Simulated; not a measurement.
Rock-salt BaO, treated with r²SCAN (plane waves, PAW).

Numerical settings: plane-wave cutoff 560 eV, 10×10×10 k mesh, Fermi–Dirac smearing 0.01 eV, scalar-relativistic PAW data made under PBE.

Cell (relaxed at this level):

```
BaO
1.0
    0.00000     2.77198     2.77198
    2.77198     0.00000     2.77198
    2.77198     2.77198     0.00000
Ba O
1 1
Direct
  0.00000   0.00000   0.00000
  0.50000   0.50000   0.50000
```

Question: Estimate the bulk modulus, band gap, Γ–Γ gap and pressure derivative B′ of the bulk modulus that the calculation returns.

Answer: 
* **bulk modulus**: 75.8 GPa
* **band gap**: 2.38 eV
* **Γ–Γ gap**: 4.65 eV
* **pressure derivative B′ of the bulk modulus**: 4.5

Measured, for comparison: band gap 4.4 eV (temperature not stated, not corrected to a static lattice; as tabulated in Abedi et al. (2022), arXiv:2211.14644); bulk modulus 74.1 GPa (300 K, not corrected to a static lattice; as tabulated in Santana et al. (2016), arXiv:1608.06321). Computed (rounded) less measured: bulk modulus +2 %. A static lattice is as a rule a little smaller and stiffer than an uncorrected measurement, which narrows the difference in the bulk modulus and would widen misses of the other sign.

Spin–orbit coupling is not included.

Static lattice: no zero-point or thermal effects.
